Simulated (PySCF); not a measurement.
# NH3 (ammonia): HF/def2-QZVPP

What is the vertical singlet–triplet gap of NH3 (ammonia) at HF/def2-QZVPP? 

Program for the calculation: PySCF 2.14.0.

**Measured values to compare with.**

From NIST CCCBDB, for the gas: dipole moment 1.47 D.

How close the calculation comes is told below.

### 1 Starting point

NH3 has 4 atoms, charge 0, and is taken as a singlet. SMILES: `N`. The shape is that of a PBE0-D4/def2-TZVP optimisation.

Bond lengths: N1–H2 1.013 Å, N1–H3 1.013 Å, N1–H4 1.013 Å. Angles: H2–N1–H3 107.1°, H2–N1–H4 107.1°, H3–N1–H4 107.1°.

### 2 A single-point energy at HF/def2-QZVPP

calc.py

```python
from pyscf import gto

system = gto.M(
    atom='''
N     -0.132111     0.471430     0.209627
H      0.926854    -0.570357     1.415745
H     -1.677094    -0.570584    -0.224707
H      0.882351     0.669492    -1.400665
''',
    spin=0,
    max_memory=1860,
    verbose=3,
    unit='bohr',
    basis='def2-qzvpp',
)

myscf = system.RHF()
myscf.conv_tol = 1e-10
myscf.kernel()
if not myscf.converged:
    myscf = myscf.newton().run(myscf.mo_coeff, myscf.mo_occ)

e_final = myscf.e_tot
print('E(%s) = %.9f' % ('HF', e_final))
```

Run with:

```sh
$ OMP_NUM_THREADS=1 python calc.py
```

What it wrote:

```text
converged SCF energy = -56.2243901751956
E(HF) = -56.224390175
```

Run time: 4.5 s. Hardware: 1 thread of Arm Neoverse V2, shared host; peak memory 0.58 GiB.

### 3 The triplet at the same level

run.py

```python
from pyscf import gto

mol = gto.Mole()
mol.atom = 'N -0.069910 0.249470 0.110930; H 0.490470 -0.301820 0.749180; H -0.887480 -0.301940 -0.118910; H 0.466920 0.354280 -0.741200'
mol.max_memory = 1860
mol.spin = 2
mol.basis = 'def2-qzvpp'
mol.verbose = 3
mol.build()

calc0 = mol.UHF()
calc0.conv_tol = 1e-10
calc0.kernel()
if not calc0.converged:
    calc0 = calc0.newton().run(calc0.mo_coeff, calc0.mo_occ)

e_tot = calc0.e_tot
print('E(%s) = %.9f' % ('HF', e_tot))
```

Run with:

```sh
$ OMP_NUM_THREADS=1 python run.py
```

What it wrote:

```text
WARN: HOMO 0.0683943886029645 >= LUMO -0.326941054730888

converged SCF energy = -56.0177628415834  <S^2> = 2.0065888  2S+1 = 3.0043893
E(HF) = -56.017762842
```

It took 8.7 s on 1 thread of Arm Neoverse V2, shared host; peak memory 0.59 GiB.

### 4 What came out

Level: HF/def2-QZVPP.

| quantity | value |
| --- | --- |
| singlet: total energy | -56.22439 Eh |
| singlet: dipole moment | 1.62 D |
| singlet: HOMO energy | -11.65 eV |
| singlet: LUMO energy | 2.86 eV |
| singlet: HOMO–LUMO gap | 14.52 eV |
| triplet: total energy | -56.01776 Eh |
| triplet: dipole moment | 0.66 D |
| triplet: HOMO energy (highest over α and β) | -3.82 eV |
| triplet: LUMO energy (lowest over α and β) | -0.89 eV |
| triplet: ⟨S²⟩ | 2.007 |
| vertical energy of the triplet above the singlet | 5.623 eV |

In words: At this shape the triplet lies 5.62 eV (542 kJ/mol) above the singlet. Mulliken charges (singlet) run from -0.54 on N1 to +0.18 on H2; in a basis this large or diffuse they mean little. At HF/def2-QZVPP: The measured dipole moment is 1.47 D (NIST CCCBDB); the computed value is 0.15 D (10 %) too high. Mulliken charges (triplet) run from -0.25 on H2 to +0.76 on N1; in a basis this large or diffuse they mean little.
